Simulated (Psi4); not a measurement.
# SiH2Cl2 (dichlorosilane (DCS)) at CAM-B3LYP/6-311+G(d,p)

What is the vertical electron affinity of SiH2Cl2 (dichlorosilane (DCS)) at CAM-B3LYP/6-311+G**? 

Program for the calculation: Psi4 1.11.

5 further runs of the same task are left out: 4 that didn't finish, 1 set aside as unsound or not needed.

**What was measured.**

From NIST CCCBDB, for the gas: dipole moment 1.13 D.

The runs below are set against these values where they give the same quantity.

## Step 1: The molecule

SiH2Cl2: 5 atoms, total charge 0, spin state singlet. SMILES: `Cl[SiH2]Cl`. The shape is that of a PBE0-D4/def2-TZVP optimisation.

Bond lengths: Cl1–Si2 2.040 Å, Si2–Cl3 2.040 Å, Si2–H4 1.476 Å, Si2–H5 1.476 Å. Angles: Cl1–Si2–Cl3 110.1°, Cl1–Si2–H4 108.5°, Cl1–Si2–H5 108.5°, Cl3–Si2–H4 108.5°, Cl3–Si2–H5 108.5°, H4–Si2–H5 112.7°.

## Step 2: Energy and gradient at CAM-B3LYP/6-311+G(d,p)

Input file cl2h2si.inp:

```
memory 1.6 GB

molecule mol {
  0 1
  Cl    -1.036100    -0.393400     1.609300
  Si     0.136800    -0.071700    -0.028900
  Cl    -0.799200     1.196800    -1.324000
  H      0.352000    -1.362200    -0.711200
  H      1.396500     0.556600     0.413400
  symmetry c1
  no_reorient
  no_com
}

set globals {
  basis 6-311+G**
  puream true
  e_convergence 1e-09
  d_convergence 1e-08
  scf_type pk
  dft_radial_points 99
  dft_spherical_points 590
}

e, wfn = gradient("cam-b3lyp", return_wfn=True)
oeprop(wfn, "QUADRUPOLE", "MULLIKEN_CHARGES", "DIPOLE")
print_variables()
```

Command:

```
$ psi4 cl2h2si.inp cl2h2si.out -n 1
```

cl2h2si.out, shortened:

```text
[...]
  Running in c1 symmetry.
[...]
  Nuclear repulsion =  191.963420987880852
[...]
  Multiplicity = 1
[...]
  Nalpha       = 25
  Nbeta        = 25
[...]
    Number of basis functions: 102
[...]
   @RKS iter   1: -1211.21119408771779   -1.74496e-01   3.57243e-03 ADIIS/DIIS
[...]
   @RKS iter  10: -1211.24603133666915   -3.18323e-12   3.56151e-09 DIIS
[...]
    Orbital Energies [Eh]
    ---------------------
    Doubly Occupied:
       1A   -101.630844     2A   -101.630839     3A    -66.259731
       4A     -9.548920     5A     -9.548912     6A     -7.312188
       7A     -7.312181     8A     -7.305816     9A     -7.305809
      10A     -7.305495    11A     -7.305488    12A     -5.431550
      13A     -3.792395    14A     -3.790358    15A     -3.787522
      16A     -0.946511    17A     -0.919130    18A     -0.637143
      19A     -0.489441    20A     -0.488908    21A     -0.487658
      22A     -0.415258    23A     -0.411026    24A     -0.399504
      25A     -0.389015
[...]
  @RKS Final Energy: -1211.24603133666915
   => Energetics <=
    Nuclear Repulsion Energy =            191.9634209878808520
    One-Electron Energy =               -2055.3853279010918413
    Two-Electron Energy =                 711.9233657063621195
    DFT Exchange-Correlation Energy =     -59.7474901298202781
    Empirical Dispersion Energy =           0.0000000000000000
    VV10 Nonlocal Energy =                  0.0000000000000000
    Total Energy =                      -1211.2460313366691480
[...]
  -Total Gradient:
     Atom            X                  Y                   Z
    ------   -----------------  -----------------  -----------------
       1        0.002367568082     0.000788175634    -0.003545597052
       2       -0.007234699910     0.003262858786     0.001159211907
       3        0.001870065895    -0.002708184272     0.002880848037
       4        0.000779694752    -0.001984453827    -0.001017566598
       5        0.002212391109     0.000643832257     0.000523926593
[...]
 Multipole Moments:
 ------------------------------------------------------------------------------------
     Multipole            Electronic (a.u.)      Nuclear  (a.u.)        Total (a.u.)
 ------------------------------------------------------------------------------------
 L = 1.  Multiply by 2.5417464519 to convert [e a0] to [Debye]
 Dipole X            :         52.6249712          -52.0362545            0.5887167
 Dipole Y            :        -22.6544653           22.3902310           -0.2642343
 Dipole Z            :         -7.9338749            7.8380171           -0.0958579
 Magnitude           :                                                    0.6523770
 L = 2.  Multiply by 1.3450342976 to convert [e a0^2] to [Debye ang]
 Quadrupole XX       :       -142.3432537          112.2882806          -30.0549731
 Quadrupole XY       :         32.8954233          -32.7484367            0.1469866
[...]
  Mulliken Charges: (a.u.)
   Center  Symbol    Alpha    Beta     Spin     Total
       1    CL     8.58593  8.58593  0.00000 -0.17185
       2    SI     6.73600  6.73600  0.00000  0.52799
       3    CL     8.58590  8.58590  0.00000 -0.17180
       4     H     0.54608  0.54608  0.00000 -0.09217
       5     H     0.54608  0.54608  0.00000 -0.09217
   Total alpha = 25.00000, Total beta = 25.00000, Total charge = -0.00000
  Variable Map:
  ----------------------------------------------------------------------------
  "CURRENT ENERGY"              =>   -1211.246031336669
[...]
```

Wall time 45 s (1 thread of Intel Xeon Platinum 8259CL at 2.50GHz (Skylake/Cascade Lake), shared host); peak memory 0.83 GiB.

## Step 3: The doublet anion: the energy at UCAM-B3LYP/6-311+G(d,p)

Input file job.dat:

```
memory 1600 mb

molecule geom {
  -1 2
  Cl    -1.036100    -0.393400     1.609300
  Si     0.136800    -0.071700    -0.028900
  Cl    -0.799200     1.196800    -1.324000
  H      0.352000    -1.362200    -0.711200
  H      1.396500     0.556600     0.413400
  symmetry c1
  no_reorient
  no_com
}

set reference uks
set puream true
set e_convergence 1e-09
set d_convergence 1e-08
set scf_type pk
set dft_radial_points 99
set dft_spherical_points 590
set maxiter 200

energy("cam-b3lyp/6-311+G**")
```

Command:

```
$ psi4 -n 1 job.dat job.out
```

job.out, shortened:

```text
[...]
  Running in c1 symmetry.
[...]
  Nuclear repulsion =  191.963420987880852
[...]
  Multiplicity = 2
[...]
  Nalpha       = 26
  Nbeta        = 25
[...]
    Number of basis functions: 102
[...]
   @UKS iter   1: -1211.08405668335263   -4.73591e-02   4.84594e-03 ADIIS/DIIS
[...]
   @UKS iter  19: -1211.20796256587414   -1.20508e-11   6.68819e-09 DIIS
[...]
   @S^2 Observed:                7.509461070E-01
[...]
    Orbital Energies [Eh]
    ---------------------
    Alpha Occupied:
       1A   -101.463142     2A   -101.463094     3A    -66.073936
       4A     -9.382234     5A     -9.382185     6A     -7.145043
       7A     -7.144994     8A     -7.139158     9A     -7.139110
      10A     -7.138990    11A     -7.138940    12A     -5.247351
      13A     -3.608603    14A     -3.606009    15A     -3.602405
      16A     -0.782013    17A     -0.756344    18A     -0.469945
      19A     -0.326829    20A     -0.322258    21A     -0.322046
      22A     -0.253809    23A     -0.250740    24A     -0.240911
      25A     -0.224033    26A      0.059282
    Alpha Virtual:
[...]
  @UKS Final Energy: -1211.20796256587414
   => Energetics <=
    Nuclear Repulsion Energy =            191.9634209878808520
    One-Electron Energy =               -2063.8167731438334158
    Two-Electron Energy =                 720.4769724415348264
    DFT Exchange-Correlation Energy =     -59.8315828514565027
    Empirical Dispersion Energy =           0.0000000000000000
    VV10 Nonlocal Energy =                  0.0000000000000000
    Total Energy =                      -1211.2079625658741406
[...]
 Multipole Moments:
 ------------------------------------------------------------------------------------
     Multipole            Electronic (a.u.)      Nuclear  (a.u.)        Total (a.u.)
 ------------------------------------------------------------------------------------
 L = 1.  Multiply by 2.5417464519 to convert [e a0] to [Debye]
 Dipole X            :         52.0836267          -52.0362545            0.0473722
 Dipole Y            :        -22.3915508           22.3902310           -0.0013197
 Dipole Z            :         -7.8340571            7.8380171            0.0039599
 Magnitude           :                                                    0.0475557
[...]
```

Run time: 72 s. Hardware: 1 thread of Intel Xeon Platinum 8259CL at 2.50GHz (Skylake/Cascade Lake), shared host; peak memory 0.83 GiB.

## Step 4: Results

Level: CAM-B3LYP/6-311+G**.

```
                                         quantity           value
                    singlet SiH2Cl2: total energy  -1211.24603 Eh
                   singlet SiH2Cl2: dipole moment          1.66 D
                     singlet SiH2Cl2: HOMO energy       -10.59 eV
                     singlet SiH2Cl2: LUMO energy         0.47 eV
                   singlet SiH2Cl2: HOMO–LUMO gap        11.05 eV
        singlet SiH2Cl2: largest force on an atom      0.412 eV/Å
                      doublet anion: total energy  -1211.20796 Eh
doublet anion: HOMO energy (highest over α and β)         1.61 eV
 doublet anion: LUMO energy (lowest over α and β)         3.76 eV
                              doublet anion: ⟨S²⟩           0.751
vertical electron affinity (to the doublet anion)       -1.036 eV
```

What this shows: The anion lies 1.04 eV (24 kcal/mol) above the neutral: the electron isn't bound at this level, and such a value depends on the basis. The largest force (singlet SiH2Cl2) is 0.41 eV/Å: the shape isn't a stationary point for this species at this level. At CAM-B3LYP/6-311+G**: Experiment gives 1.13 D for the dipole moment (NIST CCCBDB), so the computed value is 0.53 D (47 %) too high. The HOMO (doublet anion) lies at positive energy, 1.61 eV; only total energies tell whether the electron is bound.
